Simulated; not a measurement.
## Ni, first-principles data

Ni:
```cif
data_Ni
_chemical_formula_sum 'Ni1'
_space_group_name_H-M_alt 'P 1'
_space_group_IT_number 1
_cell_length_a 2.45332
_cell_length_b 2.45332
_cell_length_c 2.45332
_cell_angle_alpha 60.000
_cell_angle_beta 60.000
_cell_angle_gamma 60.000
loop_
_space_group_symop_operation_xyz
  'x, y, z'
loop_
_atom_site_label
_atom_site_type_symbol
_atom_site_fract_x
_atom_site_fract_y
_atom_site_fract_z
_atom_site_occupancy
Ni1 Ni 0.00000 0.00000 0.00000 1
```
Starting moments (μB, in the order of the atoms Ni): 0.8.

Space group Fm-3m (No. 225), fcc (Cu type); conventional cell a = b = c = 3.470 Å, α = β = γ = 90.00°.

Method: r²SCAN+D4 (plane waves, PAW). The cell and atoms are relaxed at this level. Other levels are named where they apply.

### Cell and energy

```json
{
  "volume_per_atom": "10.44 Å³",
  "density": "9.33 g/cm³"
}
```

### Electronic structure

```json
{
  "electronic_character": "metallic (no gap)",
  "Density of states at the Fermi level": "1.1 states/eV per atom (mean over ±0.08 eV)"
}
```

### Magnetism

```json
{
  "magnetic_order": "ferromagnetic",
  "net_moment": "0.75 μB per atom"
}
```

Measured values beside these (the calculation is for a static lattice, so differences also hold thermal and zero-point effects unless the basis says static lattice):

| quantity | measured | r²SCAN+D4 | basis and source |
|---|---|---|---|
| a (Å) | 3.508 | 3.470 | static lattice; 0 K; static lattice: zero-point anharmonic expansion removed; as given in Daniel Mejia-Rodriguez, S. B. Trickey, Physical review. B. (2018), arXiv:1807.09216 |

The r²SCAN+D4 relaxation kept the symmetry of its start. Spin order of the final state: ferromagnetic, chosen from 3 collinear starts compared on coarse meshes (ties went to the first, and starts can fall back to one state), not a proven ground state. Textbook magnetic order: ferromagnetic. Other orbital occupations within this spin state were not tried. For itinerant 3d metals, meta-GGAs of the SCAN family and hybrids are commonly reported to give too large moments. The pairwise dispersion correction was not fitted to metals.

Potentials: the earlier of the program's two PAW sets. The files were generated under PBE; for other functionals the program regenerates the frozen cores, and for LDA and PBEsol the local potential too.
